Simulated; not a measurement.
# BSiH (singlet): trial inputs and their diagnosis at distance Si1–B2 = 5.519 Å

6 inputs are run for BSiH (singlet) as typed; the log has to tell whether the result can be used and what must change.

Program: an electronic-structure code, Gaussian basis. Level of theory: the settings change from run to run. These are calculated values, not measurements.

18 further runs of the same task are left out: 2 for a mislabelled method, 13 that didn't finish, 3 set aside as unsound or not needed.

### 1 The geometry

The geometry derives from a PBE0/def2-TZVP stationary point (not a proven minimum). One bond is set to the value named and the two fragments are kept rigid.

3 atoms, charge 0, spin multiplicity 1.

Atoms are counted from 1 here; the program's logs count them from 0.

Bond lengths: Si1–H3 1.516 Å.

Coordinates:

```
atom   x (Å)   y (Å)    z (Å)
 Si1  0.0000  0.0000   1.3344
  B2  0.0000  0.0000  -4.1846
  H3  0.0000  0.0000   2.8502
```

### 2 Attempt 1

The input, in.yaml:

```yaml
crystal:
  periodic: [false, false, false]
  atoms:
    - {symbol: Si, position_ang: [0.000000, 0.000000, 1.334378]}
    - {symbol: B, position_ang: [0.000000, 0.000000, -4.184622]}
    - {symbol: H, position_ang: [0.000000, 0.000000, 2.850243]}
basis:
  gaussian: {orbitals: cc-pVDZ}
magnetization: {spin_polarized: false}
correlation: {method: bccd, electrons: outside_noble_gas}
```

On the command line:

```bash
$ dft run in.yaml --threads 1 --pin off --events-out ev --progress --plain --max-ram 2393MiB
```

The log of the run:

```text
Functional definition: HF
  name "HF"
  cite "Fock, Z. Phys. 61, 126 (1930) doi:10.1007/BF01340294"
  parent pbe
  exchange = exact_x
  correlation = 0
362 factors; integrals over basis functions are off by at most 1.4e-3 eV
mean field evaluation 1: about -8535.8847 eV, gradient 1.2e1 eV
mean field evaluation 2: about -8535.8858 eV, gradient 1.2e1 eV
mean field evaluation 4: about -8533.5348 eV, gradient 2.0e1 eV
mean field evaluation 8: about -8539.1580 eV, gradient 1.4e0 eV
mean field evaluation 16: about -8539.1545 eV, gradient 1.8e0 eV
mean field evaluation 32: about -8535.8848 eV, gradient 1.2e1 eV
mean field evaluation 64: about -8539.0819 eV, gradient 8.8e-2 eV
mean field evaluation 96: about -8539.1821 eV, gradient 1.8e-1 eV
mean field evaluation 128: about -8539.1884 eV, gradient 2.0e-1 eV
mean field evaluation 160: about -8538.2674 eV, gradient 5.4e0 eV
mean field evaluation 192: about -8539.1851 eV, gradient 3.3e-1 eV
mean field evaluation 224: about -8536.9127 eV, gradient 2.3e0 eV
mean field evaluation 256: about -8536.7873 eV, gradient 1.1e0 eV
mean field evaluation 288: about -8535.7491 eV, gradient 8.6e-2 eV
mean field evaluation 320: about -8535.7608 eV, gradient 1.1e0 eV
mean field evaluation 352: about -8536.3734 eV, gradient 1.8e-3 eV
mean field -8539.19199724 eV, -313.8095178265 hartree, gradient 6.2e-6 eV, S^2 0.000000; 16 other end points of the search recorded, 0 dependent functions left out; unrestricted orbitals would lower it
[... 18 lines left out ...]
determinant -8539.19199724 eV, -313.8095178265 hartree, with singles and doubles -8545.95095361 eV, -314.0579048914 hartree
determinant -8539.18282649 eV, -313.8091808077 hartree, with singles and doubles -8545.95208439 eV, -314.0579464469 hartree
determinant -8539.08193960 eV, -313.8054732828 hartree, with singles and doubles -8545.91099436 eV, -314.0564364162 hartree
determinant -8536.74185090 eV, -313.7194766093 hartree, with no singles and doubles
determinant -8536.37340319 eV, -313.7059364054 hartree, with no singles and doubles
determinant -8535.74898567 eV, -313.6829894847 hartree, with no singles and doubles
determinant -8539.19199724 eV, -313.8095178265 hartree, with singles and doubles -8546.70950674 eV, -314.0857812048 hartree
determinant -8539.18282649 eV, -313.8091808077 hartree, with singles and doubles -8546.71617806 eV, -314.0860263714 hartree
determinant -8539.08193960 eV, -313.8054732828 hartree, with singles and doubles -8546.70761698 eV, -314.0857117575 hartree
determinant -8539.18282649 eV, -313.8091808077 hartree, with singles and doubles -8545.95208445 eV, -314.0579464493 hartree
determinant -8539.18282649 eV, -313.8091808077 hartree, with singles and doubles -8546.71618015 eV, -314.0860264481 hartree
unrestricted determinant -8543.26858320 eV, -313.9593295971 hartree, S^2 1.0236
6 core orbitals not correlated: weight in the atoms' cores, before any rotation towards them, 1.000 or more for the frozen orbitals, at most 0.000 for the correlated occupied ones
[... 1 line left out ...]
second order -6.12550614 eV of doubles, -0.00000000 eV of singles
[... 299 lines left out ...]
the amplitudes didn't converge, or were refused; trying again from first-order amplitudes
[... 299 lines left out ...]
Error: not converged in 300 cycles: update norm 4.527e-3, energy change -3.149e-2 eV, smallest ratio of the change in the update to the step in singles and doubles: 1.2e-4
```

It took 6.5 s on 1 thread of Arm Neoverse V1, shared host.

What is wrong: The run did not converge. It says: «not converged in 300 cycles: update norm 4.527e-3, energy change -3.149e-2 eV, smallest ratio of the change in the update to the step in singles and doubles: 1.2e-4». 

### 3 Attempt 2

The input, in.yaml:

```yaml
crystal:
  periodic: [false, false, false]
  atoms:
    - {symbol: Si, position_ang: [0.000000, 0.000000, 1.334378]}
    - {symbol: B, position_ang: [0.000000, 0.000000, -4.184622]}
    - {symbol: H, position_ang: [0.000000, 0.000000, 2.850243]}
basis:
  gaussian: {orbitals: pcseg-2}
correlation: {active_space: {ras: {orbitals: [4, 0, 68], electrons: 8, max_holes: 2, max_particles: 2}, fixed_orbitals: true}}
output: {forces: true}
```

The command is unchanged.

The log of the run:

```text
Functional definition: HF
  name "HF"
  cite "Fock, Z. Phys. 61, 126 (1930) doi:10.1007/BF01340294"
  parent pbe
  exchange = exact_x
  correlation = 0
472 factors; integrals over basis functions are off by at most 1.1e-3 eV
mean field evaluation 1: about -8536.2405 eV, gradient 1.2e1 eV
mean field evaluation 2: about -8536.2404 eV, gradient 1.2e1 eV
mean field evaluation 4: about -8532.4738 eV, gradient 2.6e1 eV
mean field evaluation 8: about -8539.3730 eV, gradient 1.6e0 eV
mean field evaluation 16: about -8539.4058 eV, gradient 9.7e-7 eV
mean field evaluation 32: about -8539.4060 eV, gradient 1.9e-3 eV
mean field evaluation 64: about -8539.4058 eV, gradient 1.0e-3 eV
mean field evaluation 96: about -8539.2525 eV, gradient 4.8e-1 eV
mean field evaluation 128: about -8539.2110 eV, gradient 3.4e0 eV
mean field evaluation 160: about -8539.4053 eV, gradient 1.8e-1 eV
mean field evaluation 192: about -8539.1018 eV, gradient 4.5e0 eV
mean field evaluation 224: about -8539.2374 eV, gradient 3.5e-3 eV
mean field -8539.40576171 eV, -313.8173735257 hartree, gradient 2.3e-10 eV, S^2 0.000000; 14 other end points of the search recorded, 0 dependent functions left out
reference -8539.40576171 eV, -313.8173735257 hartree; 10, 10 occupied and 68, 68 virtual orbitals, 472 factors
Error: with vectors over 55209 determinants and the model space of their search the run needs 2.64 GiB of the host's memory, and 2.33 GiB are given
refused for memory
```

Wall time 2.7 s (1 thread of Arm Neoverse V1, shared host).

**Diagnosis.** The program refused it for memory. The method needs more than --max-ram allows. Cure: a smaller space or basis, or more memory.

### 4 Attempt 3

The input, in.yaml:

```yaml
crystal:
  periodic: [false, false, false]
  atoms:
    - {symbol: Si, position_ang: [0.000000, 0.000000, 1.334378]}
    - {symbol: B, position_ang: [0.000000, 0.000000, -4.184622]}
    - {symbol: H, position_ang: [0.000000, 0.000000, 2.850243]}
basis:
  gaussian: {orbitals: "6-31G*"}
correlation: {method: fic_mrcisd_q, electrons: outside_noble_gas, active_space: {window: {electrons: 2, orbitals: 3}, states: [{multiplicity: 1, weights: [1, 1, 1, 1]}, {multiplicity: 3, weights: [1]}]}}
accuracy: high
```

Same command.

The log of the run:

```text
Functional definition: HF
  name "HF"
  cite "Fock, Z. Phys. 61, 126 (1930) doi:10.1007/BF01340294"
  parent pbe
  exchange = exact_x
  correlation = 0
575 factors; integrals over basis functions are off by at most 3.6e-9 eV
mean field evaluation 1: about -8535.4984 eV, gradient 1.2e1 eV
mean field evaluation 2: about -8535.5001 eV, gradient 1.2e1 eV
mean field evaluation 4: about -8537.1227 eV, gradient 6.5e0 eV
mean field evaluation 8: about -8538.0467 eV, gradient 7.0e0 eV
mean field evaluation 16: about -8538.4198 eV, gradient 1.8e-7 eV
mean field evaluation 32: about -8538.4264 eV, gradient 3.7e-3 eV
mean field evaluation 64: about -8537.8511 eV, gradient 7.0e0 eV
mean field evaluation 96: about -8538.4263 eV, gradient 4.2e-2 eV
mean field evaluation 128: about -8538.4190 eV, gradient 2.4e-1 eV
mean field evaluation 160: about -8538.4240 eV, gradient 2.8e-1 eV
mean field -8538.42638423 eV, -313.7813820672 hartree, gradient 2.9e-8 eV, S^2 0.000000; 11 other end points of the search recorded, 0 dependent functions left out; unrestricted orbitals would lower it
[... 1 line left out ...]
state -8542.32986424 eV, -313.9248323115 hartree
state -8539.34261411 eV, -313.8150528943 hartree
state -8538.36005666 eV, -313.7789445740 hartree
state -8538.15225673 eV, -313.7713080674 hartree
contracted CI cycle   1: correlation 0.00000000 eV, 0.0000000000 hartree, residual 1.20e1 eV
contracted CI cycle   2: correlation -3.34066152 eV, -0.1227670464 hartree, residual 2.28e0 eV
contracted CI cycle   3: correlation -3.48285157 eV, -0.1279924344 hartree, residual 6.41e-1 eV
contracted CI cycle   4: correlation -3.49277328 eV, -0.1283570506 hartree, residual 2.06e-1 eV
contracted CI cycle   5: correlation -3.49369970 eV, -0.1283910960 hartree, residual 7.46e-2 eV
contracted CI cycle   6: correlation -3.49383977 eV, -0.1283962435 hartree, residual 2.85e-2 eV
contracted CI cycle   7: correlation -3.49386331 eV, -0.1283971086 hartree, residual 1.44e-2 eV
contracted CI cycle   8: correlation -3.49386868 eV, -0.1283973058 hartree, residual 6.09e-3 eV
contracted CI cycle   9: correlation -3.49386946 eV, -0.1283973344 hartree, residual 1.93e-3 eV
contracted CI cycle  10: correlation -3.49386954 eV, -0.1283973374 hartree, residual 7.25e-4 eV
contracted CI cycle  11: correlation -3.49386955 eV, -0.1283973378 hartree, residual 2.57e-4 eV
contracted CI cycle  12: correlation -3.49386955 eV, -0.1283973379 hartree, residual 1.06e-4 eV
contracted CI cycle  13: correlation -3.49386955 eV, -0.1283973379 hartree, residual 6.22e-5 eV
contracted CI cycle  14: correlation -3.49386955 eV, -0.1283973379 hartree, residual 4.23e-5 eV
contracted CI cycle  15: correlation -3.49386955 eV, -0.1283973379 hartree, residual 2.12e-5 eV
contracted CI cycle  16: correlation -3.49386955 eV, -0.1283973379 hartree, residual 9.13e-6 eV
contracted CI cycle  17: correlation -3.49386955 eV, -0.1283973379 hartree, residual 4.73e-6 eV
contracted CI cycle  18: correlation -3.49386955 eV, -0.1283973379 hartree, residual 2.53e-6 eV
contracted CI cycle  19: correlation -3.49386955 eV, -0.1283973379 hartree, residual 1.16e-6 eV
state -8542.32986424 eV, -313.9248323115 hartree; corrected -8546.22927130 eV, -314.0681328781 hartree
contracted CI cycle   1: correlation 0.00000000 eV, 0.0000000000 hartree, residual 1.32e1 eV
contracted CI cycle   2: correlation -5.06239499 eV, -0.1860395844 hartree, residual 5.00e0 eV
contracted CI cycle   3: correlation -5.70933862 eV, -0.2098143244 hartree, residual 1.18e0 eV
contracted CI cycle   4: correlation -5.74448736 eV, -0.2111060168 hartree, residual 3.35e-1 eV
contracted CI cycle   5: correlation -5.74692883 eV, -0.2111957392 hartree, residual 1.43e-1 eV
contracted CI cycle   6: correlation -5.74743662 eV, -0.2112144002 hartree, residual 4.48e-2 eV
contracted CI cycle   7: correlation -5.74750005 eV, -0.2112167310 hartree, residual 1.94e-2 eV
contracted CI cycle   8: correlation -5.74751027 eV, -0.2112171066 hartree, residual 9.26e-3 eV
[... 323 lines left out ...]
contracted CI cycle 277: correlation 5.22374302 eV, 0.1919690153 hartree, residual 1.39e1 eV
contracted CI cycle 278: correlation -6.23391755 eV, -0.2290922446 hartree, residual 9.39e-1 eV
contracted CI cycle 279: correlation 5.22374302 eV, 0.1919690153 hartree, residual 1.39e1 eV
contracted CI cycle 280: correlation -6.23391755 eV, -0.2290922446 hartree, residual 9.39e-1 eV
contracted CI cycle 281: correlation 5.22374302 eV, 0.1919690153 hartree, residual 1.39e1 eV
contracted CI cycle 282: correlation -6.23391755 eV, -0.2290922446 hartree, residual 9.39e-1 eV
contracted CI cycle 283: correlation 5.22374302 eV, 0.1919690153 hartree, residual 1.39e1 eV
contracted CI cycle 284: correlation -6.23391755 eV, -0.2290922446 hartree, residual 9.39e-1 eV
contracted CI cycle 285: correlation 5.22374302 eV, 0.1919690153 hartree, residual 1.39e1 eV
contracted CI cycle 286: correlation -6.23391755 eV, -0.2290922446 hartree, residual 9.39e-1 eV
contracted CI cycle 287: correlation 5.22374302 eV, 0.1919690153 hartree, residual 1.39e1 eV
contracted CI cycle 288: correlation -6.23391755 eV, -0.2290922446 hartree, residual 9.39e-1 eV
contracted CI cycle 289: correlation 5.22374302 eV, 0.1919690153 hartree, residual 1.39e1 eV
contracted CI cycle 290: correlation -6.23391755 eV, -0.2290922446 hartree, residual 9.39e-1 eV
contracted CI cycle 291: correlation 5.22374302 eV, 0.1919690153 hartree, residual 1.39e1 eV
contracted CI cycle 292: correlation -6.23391755 eV, -0.2290922446 hartree, residual 9.39e-1 eV
contracted CI cycle 293: correlation 5.22374302 eV, 0.1919690153 hartree, residual 1.39e1 eV
contracted CI cycle 294: correlation -6.23391755 eV, -0.2290922446 hartree, residual 9.39e-1 eV
contracted CI cycle 295: correlation 5.22374302 eV, 0.1919690153 hartree, residual 1.39e1 eV
contracted CI cycle 296: correlation -6.23391755 eV, -0.2290922446 hartree, residual 9.39e-1 eV
contracted CI cycle 297: correlation 5.22374302 eV, 0.1919690153 hartree, residual 1.39e1 eV
contracted CI cycle 298: correlation -6.23391755 eV, -0.2290922446 hartree, residual 9.39e-1 eV
contracted CI cycle 299: correlation 5.22374302 eV, 0.1919690153 hartree, residual 1.39e1 eV
contracted CI cycle 300: correlation -6.23391755 eV, -0.2290922446 hartree, residual 9.39e-1 eV
state -8538.15225673 eV, -313.7713080674 hartree; corrected -8551.12133920 eV, -314.2479130574 hartree
state -8542.33055949 eV, -313.9248578617 hartree
contracted CI cycle   1: correlation 0.00000000 eV, 0.0000000000 hartree, residual 1.20e1 eV
contracted CI cycle   2: correlation -3.34039535 eV, -0.1227572649 hartree, residual 2.27e0 eV
contracted CI cycle   3: correlation -3.48178650 eV, -0.1279532937 hartree, residual 6.38e-1 eV
contracted CI cycle   4: correlation -3.49166748 eV, -0.1283164131 hartree, residual 2.05e-1 eV
contracted CI cycle   5: correlation -3.49258969 eV, -0.1283503038 hartree, residual 7.42e-2 eV
contracted CI cycle   6: correlation -3.49272870 eV, -0.1283554123 hartree, residual 2.82e-2 eV
contracted CI cycle   7: correlation -3.49275189 eV, -0.1283562645 hartree, residual 1.44e-2 eV
contracted CI cycle   8: correlation -3.49275725 eV, -0.1283564613 hartree, residual 6.06e-3 eV
contracted CI cycle   9: correlation -3.49275802 eV, -0.1283564896 hartree, residual 1.89e-3 eV
contracted CI cycle  10: correlation -3.49275809 eV, -0.1283564924 hartree, residual 7.19e-4 eV
contracted CI cycle  11: correlation -3.49275810 eV, -0.1283564928 hartree, residual 2.57e-4 eV
contracted CI cycle  12: correlation -3.49275811 eV, -0.1283564929 hartree, residual 1.07e-4 eV
contracted CI cycle  13: correlation -3.49275811 eV, -0.1283564929 hartree, residual 6.14e-5 eV
contracted CI cycle  14: correlation -3.49275811 eV, -0.1283564929 hartree, residual 3.73e-5 eV
contracted CI cycle  15: correlation -3.49275811 eV, -0.1283564929 hartree, residual 1.75e-5 eV
contracted CI cycle  16: correlation -3.49275811 eV, -0.1283564929 hartree, residual 7.24e-6 eV
contracted CI cycle  17: correlation -3.49275811 eV, -0.1283564929 hartree, residual 3.78e-6 eV
contracted CI cycle  18: correlation -3.49275811 eV, -0.1283564929 hartree, residual 2.34e-6 eV
contracted CI cycle  19: correlation -3.49275811 eV, -0.1283564929 hartree, residual 1.20e-6 eV
state -8542.33055949 eV, -313.9248578617 hartree; corrected -8546.22833932 eV, -314.0680986285 hartree
WARN: the results are in doubt because the state at -8538.15225673 eV, -313.7713080674 hartree has the weight 0.48 in contracted CI; more orbitals belong in the active space
WARN: the results are in doubt because the states' residual is 9.4e-1 eV, above 4.5e-5 eV
Total energy: -8547.94421227 eV, -314.1311557964 hartree
In doubt: the state at -8538.15225673 eV, -313.7713080674 hartree has the weight 0.48 in contracted CI; more orbitals belong in the active space
In doubt: the states' residual is 9.4e-1 eV, above 4.5e-5 eV
```

Wall time 9 s (1 thread of Arm Neoverse V1, shared host).

**Diagnosis.** The run did not converge.

[end of part 1 of 2]
